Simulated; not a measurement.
# CH8Si2: energies and forces away from the minimum, part 2 of 2

Gaussian basis. The steps go on from the part before.

## 5. Structure 1, width 0.02 Å

pbe-tzvpp/in.yaml reads:

```yaml
crystal:
  periodic: [false, false, false]
  atoms:
    - {symbol: Si, position_ang: [-1.154511, 1.021785, -0.349007]}
    - {symbol: C, position_ang: [-0.269874, -0.622354, -0.392086]}
    - {symbol: Si, position_ang: [1.364231, -0.639557, 0.566718]}
    - {symbol: H, position_ang: [-2.426033, 0.939725, -1.139141]}
    - {symbol: H, position_ang: [-0.271731, 2.084853, -0.986235]}
    - {symbol: H, position_ang: [-1.473794, 1.447991, 1.061469]}
    - {symbol: H, position_ang: [-0.905873, -1.411152, 0.078832]}
    - {symbol: H, position_ang: [-0.103047, -0.894872, -1.424324]}
    - {symbol: H, position_ang: [1.145442, -0.337175, 2.004507]}
    - {symbol: H, position_ang: [2.275349, 0.319128, 0.006460]}
    - {symbol: H, position_ang: [1.934731, -1.963073, 0.509917]}
basis:
  gaussian: {orbitals: def2-TZVPP}
hamiltonian: {xc: pbe, dispersion: d4}
output: {forces: true}
```

r2scan-tzvpp/in.yaml differs from pbe-tzvpp/in.yaml so:

```diff
-hamiltonian: {xc: pbe, dispersion: d4}
+hamiltonian: {xc: r2scan, dispersion: d4}
```

pbe0-tzvpp/in.yaml:

```diff
-hamiltonian: {xc: pbe, dispersion: d4}
+hamiltonian: {xc: pbe0, dispersion: d4}
```

wb97mv-tzvpp/in.yaml:

```diff
-hamiltonian: {xc: pbe, dispersion: d4}
+hamiltonian: {xc: {name: wB97M-V}}
```

ccsdt-tzvpp/in.yaml:

```diff
-hamiltonian: {xc: pbe, dispersion: d4}
+correlation: {method: ccsd_t}
```

pbe-tzvpp printed, cut to the lines that bear on the results:

```text
Functional definition: PBE
  name "PBE"
  cite "Perdew, Burke & Ernzerhof, Phys. Rev. Lett. 77, 3865 (1996) doi:10.1103/PhysRevLett.77.3865"
  parent pbe
[...]
1228 factors; their error is unknown
[...]
mean field -16913.28820893 eV, -621.5518774398 hartree, gradient 5.2e-5 eV, S^2 0.000000; 0 other end points of the search recorded, 0 dependent functions left out
[...]
reference -16913.28825577 eV, -621.5518791610 hartree; 21, 21 occupied and 206, 206 virtual orbitals, 1228 factors
Total energy: -16913.50422381 eV, -621.5598158400 hartree
Atom 0 at    -1.154511     1.021785    -0.349007 Å, force     0.010393     0.461157    -0.126230 eV/Å
Atom 1 at    -0.269874    -0.622354    -0.392086 Å, force    -0.126221    -0.264659     1.136164 eV/Å
Atom 2 at     1.364231    -0.639557     0.566718 Å, force    -1.160009    -0.010913     0.154386 eV/Å
Atom 3 at    -2.426033     0.939725    -1.139141 Å, force    -0.001739     0.068380     0.060472 eV/Å
Atom 4 at    -0.271731     2.084853    -0.986235 Å, force    -0.238918    -0.249969     0.190030 eV/Å
Atom 5 at    -1.473794     1.447991     1.061469 Å, force     0.046394    -0.075836    -0.185090 eV/Å
Atom 6 at    -0.905873    -1.411152     0.078832 Å, force     0.162985     0.340920    -0.306730 eV/Å
Atom 7 at    -0.103047    -0.894872    -1.424324 Å, force     0.144516    -0.235772    -0.587637 eV/Å
Atom 8 at     1.145442    -0.337175     2.004507 Å, force    -0.091472     0.136888     0.151726 eV/Å
Atom 9 at     2.275349     0.319128     0.006460 Å, force     0.756474     0.744848    -0.400426 eV/Å
Atom 10 at     1.934731    -1.963073     0.509917 Å, force     0.497597    -0.915042    -0.086665 eV/Å
Dipole moment:    -0.033583    -0.154792    -0.072076 e Å
```

r2scan-tzvpp printed, cut to the lines that bear on the results:

```text
[... 5 set-up lines as earlier in the session ...]
[...]
1228 factors; their error is unknown
[...]
mean field -16921.28179533 eV, -621.8456363217 hartree, gradient 1.4e-5 eV, S^2 0.000000; 0 other end points of the search recorded, 0 dependent functions left out
[...]
reference -16921.28181010 eV, -621.8456368643 hartree; 21, 21 occupied and 206, 206 virtual orbitals, 1228 factors
Total energy: -16921.33415473 eV, -621.8475604940 hartree
Atom 0 at    -1.154511     1.021785    -0.349007 Å, force     0.004714     0.457230    -0.145339 eV/Å
Atom 1 at    -0.269874    -0.622354    -0.392086 Å, force    -0.131263    -0.275592     1.144625 eV/Å
Atom 2 at     1.364231    -0.639557     0.566718 Å, force    -1.165514    -0.036287     0.154107 eV/Å
Atom 3 at    -2.426033     0.939725    -1.139141 Å, force     0.152306     0.081246     0.159790 eV/Å
Atom 4 at    -0.271731     2.084853    -0.986235 Å, force    -0.344180    -0.378351     0.267408 eV/Å
Atom 5 at    -1.473794     1.447991     1.061469 Å, force     0.085624    -0.130666    -0.355375 eV/Å
Atom 6 at    -0.905873    -1.411152     0.078832 Å, force     0.278938     0.488012    -0.404265 eV/Å
Atom 7 at    -0.103047    -0.894872    -1.424324 Å, force     0.110100    -0.188974    -0.381998 eV/Å
Atom 8 at     1.145442    -0.337175     2.004507 Å, force    -0.070524     0.106285    -0.023844 eV/Å
Atom 9 at     2.275349     0.319128     0.006460 Å, force     0.647287     0.628201    -0.331852 eV/Å
Atom 10 at     1.934731    -1.963073     0.509917 Å, force     0.432513    -0.751103    -0.083255 eV/Å
Dipole moment:    -0.032923    -0.157113    -0.073120 e Å
```

Output in pbe0-tzvpp, cut to the lines that bear on the results:

```text
[... 5 set-up lines as earlier in the session ...]
[...]
1234 factors; their error is unknown
[...]
mean field -16915.32764144 eV, -621.6268252021 hartree, gradient 4.8e-5 eV, S^2 0.000000; 0 other end points of the search recorded, 0 dependent functions left out
[...]
reference -16915.32767657 eV, -621.6268264932 hartree; 21, 21 occupied and 206, 206 virtual orbitals, 1234 factors
Total energy: -16915.51012588 eV, -621.6335313817 hartree
Atom 0 at    -1.154511     1.021785    -0.349007 Å, force     0.029110     0.424217    -0.143642 eV/Å
Atom 1 at    -0.269874    -0.622354    -0.392086 Å, force    -0.135249    -0.297615     1.149844 eV/Å
Atom 2 at     1.364231    -0.639557     0.566718 Å, force    -1.219612    -0.027917     0.129915 eV/Å
Atom 3 at    -2.426033     0.939725    -1.139141 Å, force     0.135767     0.074622     0.147979 eV/Å
Atom 4 at    -0.271731     2.084853    -0.986235 Å, force    -0.331311    -0.364457     0.259454 eV/Å
Atom 5 at    -1.473794     1.447991     1.061469 Å, force     0.081811    -0.124878    -0.334110 eV/Å
Atom 6 at    -0.905873    -1.411152     0.078832 Å, force     0.292038     0.510733    -0.403874 eV/Å
Atom 7 at    -0.103047    -0.894872    -1.424324 Å, force     0.114592    -0.176660    -0.376142 eV/Å
Atom 8 at     1.145442    -0.337175     2.004507 Å, force    -0.074822     0.111883     0.003184 eV/Å
Atom 9 at     2.275349     0.319128     0.006460 Å, force     0.667631     0.652329    -0.345827 eV/Å
Atom 10 at     1.934731    -1.963073     0.509917 Å, force     0.440045    -0.782258    -0.086782 eV/Å
Dipole moment:    -0.031725    -0.152561    -0.070328 e Å
```

wb97mv-tzvpp printed, cut to the lines that bear on the results:

```text
[... 5 set-up lines as earlier in the session ...]
  # Of w^i u^j: cxij and so on, Table III.
[...]
  gx(w, u) = 1 - cx + cx01*u + cx10*w
  gss(w, u) = css00 + css04*u^4 + css10*w + css20*w^2 + css43*w^4*u^3
  gos(w, u) = cos00 + cos10*w + (cos20 + cos21*u)*w^2 + (cos60 + cos61*u)*w^6
[...]
      + integral(e_c_pw_mod_opposite_spin*gos(b97_w_opposite, b97_u_opposite)) + vv10(b, c)
1234 factors; their error is unknown
311 factors; integrals over basis functions are off by at most 1.2e-5 eV
[...]
Atom 1 at    -0.269874    -0.622354    -0.392086 Å, force    -0.130227    -0.299904     1.139320 eV/Å
Atom 2 at     1.364231    -0.639557     0.566718 Å, force    -1.088156    -0.057768     0.193341 eV/Å
Atom 3 at    -2.426033     0.939725    -1.139141 Å, force     0.276689     0.083133     0.236031 eV/Å
Atom 4 at    -0.271731     2.084853    -0.986235 Å, force    -0.413514    -0.474464     0.325320 eV/Å
Atom 5 at    -1.473794     1.447991     1.061469 Å, force     0.120190    -0.173145    -0.478371 eV/Å
Atom 6 at    -0.905873    -1.411152     0.078832 Å, force     0.317793     0.543790    -0.423221 eV/Å
Atom 7 at    -0.103047    -0.894872    -1.424324 Å, force     0.103274    -0.160933    -0.318958 eV/Å
Atom 8 at     1.145442    -0.337175     2.004507 Å, force    -0.058912     0.084643    -0.149344 eV/Å
Atom 9 at     2.275349     0.319128     0.006460 Å, force     0.556953     0.546115    -0.283659 eV/Å
Atom 10 at     1.934731    -1.963073     0.509917 Å, force     0.370604    -0.625217    -0.081424 eV/Å
Dipole moment:    -0.028767    -0.152802    -0.070109 e Å
```

Log of ccsdt-tzvpp:

```text
[... 4 set-up lines as earlier in the session ...]
  exchange = exact_x
  correlation = 0
1268 factors; integrals over basis functions are off by at most 9.4e-4 eV
mean field evaluation 1: about -16880.0557 eV, gradient 2.7e1 eV
mean field evaluation 2: about -16880.2220 eV, gradient 2.7e1 eV
mean field evaluation 4: about -16882.6280 eV, gradient 3.3e0 eV
mean field evaluation 8: about -16882.6711 eV, gradient 6.8e-2 eV
mean field evaluation 16: about -16882.0513 eV, gradient 1.1e1 eV
mean field -16882.67111288 eV, -620.4267199129 hartree, gradient 1.1e-6 eV, S^2 0.000000; 0 other end points of the search recorded, 0 dependent functions left out
11 core orbitals not correlated: weight in the atoms' cores, before any rotation towards them, 1.000 or more for the frozen orbitals, at most 0.000 for the correlated occupied ones
reference -16882.67111288 eV, -620.4267199129 hartree; 10, 10 occupied and 206, 206 virtual orbitals, 1268 factors
too little memory for Intel AMX tiles; the run may be slower
second order -12.01823418 eV of doubles, -0.00000000 eV of singles
cycle   1  -13.09858362 eV  change    -1.1e0 eV  update   8.1e-2
cycle   2  -13.54363478 eV  change   -4.5e-1 eV  update   2.6e-2
cycle   3  -13.57837902 eV  change   -3.5e-2 eV  update   7.8e-3
cycle   4  -13.57454103 eV  change    3.8e-3 eV  update   2.5e-3
cycle   5  -13.57393531 eV  change    6.1e-4 eV  update   6.8e-4
cycle   6  -13.57378712 eV  change    1.5e-4 eV  update   2.0e-4
cycle   7  -13.57380006 eV  change   -1.3e-5 eV  update   5.4e-5
cycle   8  -13.57381677 eV  change   -1.7e-5 eV  update   1.7e-5
cycle   9  -13.57381452 eV  change    2.3e-6 eV  update   5.2e-6
perturbative correction -0.45992967 eV, -0.0169021037 hartree
the calculation of the forces begins
working
Total energy: -16896.70485707 eV, -620.9424504994 hartree
Atom 0 at    -1.154511     1.021785    -0.349007 Å, force    -0.126556     0.630482    -0.169786 eV/Å
Atom 1 at    -0.269874    -0.622354    -0.392086 Å, force    -0.151729    -0.372886     1.100363 eV/Å
Atom 2 at     1.364231    -0.639557     0.566718 Å, force    -1.006993    -0.082639     0.242594 eV/Å
Atom 3 at    -2.426033     0.939725    -1.139141 Å, force     0.213511     0.085314     0.200532 eV/Å
Atom 4 at    -0.271731     2.084853    -0.986235 Å, force    -0.375183    -0.426125     0.296176 eV/Å
Atom 5 at    -1.473794     1.447991     1.061469 Å, force     0.103009    -0.152462    -0.412138 eV/Å
Atom 6 at    -0.905873    -1.411152     0.078832 Å, force     0.275622     0.493522    -0.392037 eV/Å
Atom 7 at    -0.103047    -0.894872    -1.424324 Å, force     0.117333    -0.179361    -0.388061 eV/Å
Atom 8 at     1.145442    -0.337175     2.004507 Å, force    -0.069657     0.101296    -0.079361 eV/Å
Atom 9 at     2.275349     0.319128     0.006460 Å, force     0.610951     0.598863    -0.314544 eV/Å
Atom 10 at     1.934731    -1.963073     0.509917 Å, force     0.409693    -0.696002    -0.083739 eV/Å
Dipole moment:    -0.027805    -0.144467    -0.066598 e Å
```

Times: 1.4 s (pbe-tzvpp), 2.4 s (r2scan-tzvpp), 2.3 s (pbe0-tzvpp), 4.2 s (wb97mv-tzvpp), 2.3 min (ccsdt-tzvpp) on 4 threads, shared host; peak memory 7.1 GiB.

```tsv
method	RMS force component (eV/Å)	RMS error against CCSD(T) (eV/Å)	angle to CCSD(T) forces (°)	dipole (D)
PBE-D4	0.436	0.127	17.0	0.84
r2SCAN-D4	0.424	0.060	8.1	0.85
PBE0-D4	0.431	0.075	9.9	0.82
wB97M-V	0.420	0.048	6.5	0.82
CCSD(T)	0.419	reference	reference	0.78
```

## 6. Structure 2, width 0.04 Å

ccsdt-tzvpp/in.yaml reads:

```yaml
crystal:
  periodic: [false, false, false]
  atoms:
    - {symbol: Si, position_ang: [-1.128934, 1.014880, -0.362663]}
    - {symbol: C, position_ang: [-0.257071, -0.630501, -0.359136]}
    - {symbol: Si, position_ang: [1.317600, -0.617171, 0.576771]}
    - {symbol: H, position_ang: [-2.433263, 1.041108, -1.079719]}
    - {symbol: H, position_ang: [-0.278078, 2.031681, -1.023690]}
    - {symbol: H, position_ang: [-1.396987, 1.436496, 0.998844]}
    - {symbol: H, position_ang: [-0.928327, -1.397089, 0.096906]}
    - {symbol: H, position_ang: [-0.125218, -0.857835, -1.399843]}
    - {symbol: H, position_ang: [1.108335, -0.340696, 2.032099]}
    - {symbol: H, position_ang: [2.199441, 0.223900, -0.103811]}
    - {symbol: H, position_ang: [1.958774, -2.072559, 0.514635]}
basis:
  gaussian: {orbitals: def2-TZVPP}
correlation: {method: ccsd_t}
output: {forces: true}
```

The log of the run, cut to the lines that bear on the results:

```text
[... 4 set-up lines as earlier in the session ...]
[...]
1264 factors; integrals over basis functions are off by at most 1.0e-3 eV
[...]
mean field -16882.44198450 eV, -620.4182996000 hartree, gradient 1.1e-6 eV, S^2 0.000000; 0 other end points of the search recorded, 0 dependent functions left out
11 core orbitals not correlated: weight in the atoms' cores, before any rotation towards them, 1.000 or more for the frozen orbitals, at most 0.000 for the correlated occupied ones
reference -16882.44198450 eV, -620.4182996000 hartree; 10, 10 occupied and 206, 206 virtual orbitals, 1264 factors
too little memory for Intel AMX tiles; the run may be slower
second order -12.03634404 eV of doubles, -0.00000000 eV of singles
cycle   1  -13.11488716 eV  change    -1.1e0 eV  update   8.1e-2
[...]
Atom 1 at    -0.257071    -0.630501    -0.359136 Å, force    -1.493201    -0.249472     0.594710 eV/Å
Atom 2 at     1.317600    -0.617171     0.576771 Å, force     0.249186    -3.032010     0.958255 eV/Å
Atom 3 at    -2.433263     1.041108    -1.079719 Å, force     0.105668    -0.207259    -0.005134 eV/Å
Atom 4 at    -0.278078     2.031681    -1.023690 Å, force     0.098480     0.004798     0.025489 eV/Å
Atom 5 at    -1.396987     1.436496     0.998844 Å, force    -0.068197     0.230977     0.614286 eV/Å
Atom 6 at    -0.928327    -1.397089     0.096906 Å, force     0.330062     0.437619    -0.400051 eV/Å
Atom 7 at    -0.125218    -0.857835    -1.399843 Å, force     0.323297    -0.468017    -0.594936 eV/Å
Atom 8 at     1.108335    -0.340696     2.032099 Å, force     0.064871     0.228551    -0.340401 eV/Å
Atom 9 at     2.199441     0.223900    -0.103811 Å, force     1.276026     1.334733    -0.543758 eV/Å
Atom 10 at     1.958774    -2.072559     0.514635 Å, force    -0.552020     1.354065     0.108498 eV/Å
Dipole moment:    -0.071933    -0.070819    -0.064545 e Å
```

Wall time 2.3 min (4 threads, shared host); peak memory 7 GiB.

The other levels were run on the same coordinates; their logs were not kept, and their results stand in the tables.

```tsv
method	RMS force component (eV/Å)	RMS error against CCSD(T) (eV/Å)	angle to CCSD(T) forces (°)	dipole (D)
PBE-D4	0.773	0.135	9.8	0.65
r2SCAN-D4	0.771	0.069	4.7	0.65
PBE0-D4	0.778	0.080	5.7	0.63
wB97M-V	0.778	0.051	3.5	0.61
CCSD(T)	0.796	reference	reference	0.58
```

## 7. Structure 3, width 0.04 Å

ccsdt-tzvpp/in.yaml reads:

```yaml
crystal:
  periodic: [false, false, false]
  atoms:
    - {symbol: Si, position_ang: [-1.130371, 1.059242, -0.354374]}
    - {symbol: C, position_ang: [-0.306253, -0.596002, -0.352402]}
    - {symbol: Si, position_ang: [1.317717, -0.689869, 0.502027]}
    - {symbol: H, position_ang: [-2.464379, 0.980754, -1.096049]}
    - {symbol: H, position_ang: [-0.263434, 2.150364, -1.022331]}
    - {symbol: H, position_ang: [-1.494290, 1.455312, 1.095875]}
    - {symbol: H, position_ang: [-0.960867, -1.323783, 0.048376]}
    - {symbol: H, position_ang: [-0.031131, -0.912455, -1.401436]}
    - {symbol: H, position_ang: [1.065983, -0.334268, 2.028858]}
    - {symbol: H, position_ang: [2.350898, 0.258902, -0.044653]}
    - {symbol: H, position_ang: [1.986144, -2.022533, 0.538839]}
basis:
  gaussian: {orbitals: def2-TZVPP}
correlation: {method: ccsd_t}
output: {forces: true}
```

The log of the run, cut to the lines that bear on the results:

```text
[... 4 set-up lines as earlier in the session ...]
[...]
1269 factors; integrals over basis functions are off by at most 1.0e-3 eV
[...]
mean field -16882.40068680 eV, -620.4167819378 hartree, gradient 1.1e-6 eV, S^2 0.000000; 0 other end points of the search recorded, 0 dependent functions left out
11 core orbitals not correlated: weight in the atoms' cores, before any rotation towards them, 1.000 or more for the frozen orbitals, at most 0.000 for the correlated occupied ones
reference -16882.40068680 eV, -620.4167819378 hartree; 10, 10 occupied and 206, 206 virtual orbitals, 1269 factors
too little memory for Intel AMX tiles; the run may be slower
second order -12.03060156 eV of doubles, -0.00000000 eV of singles
cycle   1  -13.11564380 eV  change    -1.1e0 eV  update   8.3e-2
[...]
Atom 1 at    -0.306253    -0.596002    -0.352402 Å, force     1.249484     0.049812    -1.946829 eV/Å
Atom 2 at     1.317717    -0.689869     0.502027 Å, force     0.922147     0.469431     2.392173 eV/Å
Atom 3 at    -2.464379     0.980754    -1.096049 Å, force     0.700280     0.068497     0.273433 eV/Å
Atom 4 at    -0.263434     2.150364    -1.022331 Å, force    -0.521487    -0.753830     0.511848 eV/Å
Atom 5 at    -1.494290     1.455312     1.095875 Å, force     0.392161    -0.184013    -0.949412 eV/Å
Atom 6 at    -0.960867    -1.323783     0.048376 Å, force    -0.802358    -0.886712     0.450270 eV/Å
Atom 7 at    -0.031131    -0.912455    -1.401436 Å, force    -0.636467     0.323313     0.700288 eV/Å
Atom 8 at     1.065983    -0.334268     2.028858 Å, force     0.329124    -0.221661    -1.378347 eV/Å
Atom 9 at     2.350898     0.258902    -0.044653 Å, force    -0.443365    -0.149492     0.042292 eV/Å
Atom 10 at     1.986144    -2.022533     0.538839 Å, force    -0.289219     0.030333    -0.231172 eV/Å
Dipole moment:    -0.066795    -0.158356    -0.173054 e Å
```

Run time: 2.2 min. Hardware: 4 threads, shared host; peak memory 7.1 GiB.

```tsv
method	RMS force component (eV/Å)	RMS error against CCSD(T) (eV/Å)	angle to CCSD(T) forces (°)	dipole (D)
PBE-D4	0.744	0.143	8.7	1.20
r2SCAN-D4	0.779	0.071	4.0	1.23
PBE0-D4	0.776	0.081	4.8	1.20
wB97M-V	0.818	0.049	3.4	1.23
CCSD(T)	0.823	reference	reference	1.17
```

## 8. Structure 4, width 0.06 Å

ccsdt-tzvpp/in.yaml reads:

```yaml
crystal:
  periodic: [false, false, false]
  atoms:
    - {symbol: Si, position_ang: [-1.202641, 1.076310, -0.356410]}
    - {symbol: C, position_ang: [-0.363275, -0.743504, -0.351033]}
    - {symbol: Si, position_ang: [1.241342, -0.583599, 0.621163]}
    - {symbol: H, position_ang: [-2.410747, 0.820796, -1.021119]}
    - {symbol: H, position_ang: [-0.354842, 2.014820, -1.001311]}
    - {symbol: H, position_ang: [-1.553886, 1.411363, 1.038906]}
    - {symbol: H, position_ang: [-0.942598, -1.436553, -0.021267]}
    - {symbol: H, position_ang: [-0.070452, -0.853031, -1.422290]}
    - {symbol: H, position_ang: [1.150480, -0.348280, 1.933000]}
    - {symbol: H, position_ang: [2.316908, 0.287451, 0.029610]}
    - {symbol: H, position_ang: [1.991316, -2.067522, 0.582108]}
basis:
  gaussian: {orbitals: def2-TZVPP}
correlation: {method: ccsd_t}
output: {forces: true}
```

The log of the run, cut to the lines that bear on the results:

```text
[... 4 set-up lines as earlier in the session ...]
[...]
1264 factors; integrals over basis functions are off by at most 1.2e-3 eV
[...]
mean field -16881.40926556 eV, -620.3803478790 hartree, gradient 1.5e-6 eV, S^2 0.000000; 0 other end points of the search recorded, 0 dependent functions left out
11 core orbitals not correlated: weight in the atoms' cores, before any rotation towards them, 1.000 or more for the frozen orbitals, at most 0.000 for the correlated occupied ones
reference -16881.40926556 eV, -620.3803478790 hartree; 10, 10 occupied and 206, 206 virtual orbitals, 1264 factors
too little memory for Intel AMX tiles; the run may be slower
second order -12.05267762 eV of doubles, -0.00000000 eV of singles
cycle   1  -13.13216009 eV  change    -1.1e0 eV  update   8.2e-2
[...]
Atom 1 at    -0.363275    -0.743504    -0.351033 Å, force     4.298573     6.913592    -2.584610 eV/Å
Atom 2 at     1.241342    -0.583599     0.621163 Å, force     2.067623    -3.529856    -3.658197 eV/Å
Atom 3 at    -2.410747     0.820796    -1.021119 Å, force    -1.503706     0.202900    -1.003705 eV/Å
Atom 4 at    -0.354842     2.014820    -1.001311 Å, force     0.688884     0.842152    -0.478071 eV/Å
Atom 5 at    -1.553886     1.411363     1.038906 Å, force     0.174864     0.318384     0.063130 eV/Å
Atom 6 at    -0.942598    -1.436553    -0.021267 Å, force    -3.840674    -4.437423     2.006140 eV/Å
Atom 7 at    -0.070452    -0.853031    -1.422290 Å, force    -0.275226    -0.335118     0.679657 eV/Å
Atom 8 at     1.150480    -0.348280     1.933000 Å, force    -0.590322     0.953505     3.505994 eV/Å
Atom 9 at     2.316908     0.287451     0.029610 Å, force    -0.624969     0.094984     0.008955 eV/Å
Atom 10 at     1.991316    -2.067522     0.582108 Å, force    -0.910375     1.764263     0.048479 eV/Å
Dipole moment:    -0.224778     0.166556    -0.106836 e Å
```

Wall time 2.1 min (4 threads, shared host); peak memory 7 GiB.

```tsv
method	RMS force component (eV/Å)	RMS error against CCSD(T) (eV/Å)	angle to CCSD(T) forces (°)	dipole (D)
PBE-D4	2.296	0.136	3.4	1.34
r2SCAN-D4	2.293	0.060	1.5	1.41
PBE0-D4	2.315	0.074	1.8	1.40
wB97M-V	2.286	0.054	1.3	1.49
CCSD(T)	2.303	reference	reference	1.44
```

## 9. All structures together

Energy above the minimum (kJ/mol):

```tsv
structure	width (Å)	PBE-D4	r2SCAN-D4	PBE0-D4	wB97M-V	Hartree-Fock	MP2	CCSD	CCSD(T)
1	0.02	8.3	8.3	8.4	8.0	8.4	8.1	8.1	8.0
2	0.04	28.4	27.7	27.8	27.3	30.5	28.4	28.8	28.8
3	0.04	23.9	28.0	27.4	31.4	34.5	33.0	31.3	30.7
4	0.06	125.2	125.3	126.6	124.4	130.2	126.5	126.4	125.7
```

What each level costs and misses (shared host):

```tsv
method	mean energy error from CCSD(T) (kJ/mol)	mean time a point
PBE-D4	2.0	1.4 s
r2SCAN-D4	1.1	2.3 s
PBE0-D4	1.4	2.2 s
wB97M-V	0.9	4.2 s
Hartree-Fock	2.6	part of the CCSD(T) run
MP2	0.9	part of the CCSD(T) run
CCSD	0.4	part of the CCSD(T) run
CCSD(T)	0	2.2 min
```

The best functional, wB97M-V, misses by 0.9 kJ/mol and takes 4.2 s a point, against 2.2 min for CCSD(T).

## 10. Outcome

This closing draws on all 2 parts.

| quantity | value |
| --- | --- |
| energy above the minimum, CCSD(T) | 8.0, 28.8, 30.7, 125.7 kJ/mol |
| mean energy error | PBE-D4 2.0, r2SCAN-D4 1.1, PBE0-D4 1.4, wB97M-V 0.9, Hartree-Fock 2.6, MP2 0.9, CCSD 0.4 kJ/mol |
| mean RMS force error | PBE-D4 0.135, r2SCAN-D4 0.065, PBE0-D4 0.077, wB97M-V 0.050 eV/Å |
| largest T1 diagnostic | 0.011 |

CCSD gives the best energies and Hartree-Fock the worst. For forces wB97M-V is best, off by 5 % of the typical force, and PBE-D4 worst (12 %); with few structures and a triple-zeta reference, gaps of a few points rank nothing.
